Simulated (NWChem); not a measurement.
# C3H3NO (SMILES c1cocn1): SVWN5/def2-TZVP

We compute energy and forces of C3H3NO. 

Program for the calculation: NWChem 7.3.0.

2 further runs of the same task are left out: 2 set aside as unsound or not needed.

**Experimental background.**

From NIST CCCBDB, for the gas: dipole moment 1.5 D.

The runs below are set against these values where they give the same quantity.

### 1 The molecule

The species is C3H3NO (8 atoms), meant as a singlet with charge 0. As SMILES, `c1cocn1`. The shape is that of a PBE0-D4/def2-TZVP optimisation.

Bond lengths: C1–C2 1.348 Å, C2–O3 1.358 Å, O3–C4 1.344 Å, C1–N5 1.382 Å, C4–N5 1.285 Å, C1–H6 1.078 Å, C2–H7 1.076 Å, C4–H8 1.079 Å. Some angles: C1–C2–O3 107.9°, C2–C1–N5 109.0°, C2–O3–C4 104.3°, O3–C4–N5 114.7°, C1–N5–C4 104.2°, C1–C2–H7 135.2°, O3–C2–H7 117.0°, C2–C1–H6 129.0°, N5–C1–H6 122.1°, O3–C4–H8 116.9°.

### 2 Energy and gradient at SVWN5/def2-TZVP

The input, geom.nw:

```
start geom
title "C3H3NO"
memory 2200 mb
charge 0
geometry units au noautosym nocenter noautoz
  C   -0.11697405   1.75668941   0.74757565
  C    1.89615119   0.37095324   0.02664514
  O    1.02725512  -1.87271859  -0.86851813
  C   -1.49704104  -1.70925728  -0.63343620
  N   -2.29431649   0.38342543   0.30764741
  H   -0.16308336   3.62997491   1.54617392
  H    3.91003232   0.65233346   0.01379500
  H   -2.58741301  -3.31949291  -1.24551849
end
basis "ao basis" spherical bse
  * library def2-TZVP
end
dft
  xc slater vwn_5
  grid coarse
  convergence energy 1e-08
  maxiter 100
  mulliken
  noprint "final vectors analysis"
end
task dft gradient
```

Started as:

```bash
$ nwchem geom.nw > geom.out
```

Log:

```text
[...]
          Wavefunction type:  closed shell.
          No. of atoms     :     8
          No. of electrons :    36
[...]
          Charge           :     0
          Spin multiplicity:     1
[...]
          AO basis - number of functions:   173
[...]
              XC Information
              --------------
                        Slater Exchange Functional  1.000 local
                      VWN V Correlation Functional  1.000 local
[...]
 d= 0,ls=0.0,diis     1   -244.0420740607 -4.08D+02  6.19D-03  2.21D+00     5.4
[...]
 d= 0,ls=0.0,diis    12   -244.1526237781 -1.82D-10  7.37D-08  5.08D-10    65.4
         Total DFT energy =     -244.152623778061
      One electron energy =     -658.165134499542
           Coulomb energy =      280.573339614289
    Exchange-Corr. energy =      -30.772291477249
 Nuclear repulsion energy =      164.211462584441
[...]
      Total Density - Mulliken Population Analysis
     ---------------------------------------------
    Atom       Charge   Shell Charges
 -----------   ------   -------------------------------------------------------
    1 C    6     6.16   0.84  1.13  0.53  0.61  0.11  1.36  1.12  0.36  0.02  0.07  0.01
    2 C    6     6.08   0.84  1.13  0.54  0.61  0.09  1.34  1.09  0.33  0.03  0.08  0.01
    3 O    8     8.12   0.78  1.19  0.59  0.91  0.29  1.91  1.80  0.59  0.00  0.04  0.00
    4 C    6     6.03   0.84  1.13  0.54  0.58  0.09  1.33  1.06  0.29  0.04  0.12  0.02
    5 N    7     7.15   0.81  1.16  0.58  0.82  0.23  1.54  1.41  0.55  0.01  0.05  0.00
    6 H    1     0.83   0.26  0.47  0.08  0.02
    7 H    1     0.82   0.26  0.46  0.08  0.02
    8 H    1     0.82   0.26  0.46  0.07  0.02
[...]
  wavefunction    = closed shell
                         DFT ENERGY GRADIENTS
    atom               coordinates                        gradient
                 x          y          z           x          y          z
   1 C      -0.116974   1.756689   0.747576    0.006065   0.006422   0.002336
   2 C       1.896151   0.370953   0.026645    0.005269   0.004021   0.001326
   3 O       1.027255  -1.872719  -0.868518   -0.001898  -0.002273  -0.000799
   4 C      -1.497041  -1.709257  -0.633436   -0.001613  -0.001647  -0.000621
   5 N      -2.294316   0.383425   0.307647   -0.004504  -0.004903  -0.001775
   6 H      -0.163083   3.629975   1.546174    0.000202  -0.006758  -0.002879
   7 H       3.910032   0.652333   0.013795   -0.007307  -0.000849   0.000120
   8 H      -2.587413  -3.319493  -1.245518    0.003786   0.005987   0.002291
[...]
```

Wall time 89 s (1 thread of Intel Xeon 6975P-C (Granite Rapids), shared host); peak memory 0.14 GiB.

### 3 Outcome

Level: SVWN5/def2-TZVP.

| quantity | value |
| --- | --- |
| total energy | -244.15262 Eh |
| dipole moment | 1.60 D |
| largest force on an atom | 0.470 eV/Å |

**Reading.** Mulliken charges run from -0.16 on C1 to +0.18 on H7. The largest force is 0.47 eV/Å: the shape isn't a stationary point for this species at this level. The measured dipole moment is 1.50 D (NIST CCCBDB); the computed value is 0.10 D (7 %) too high.
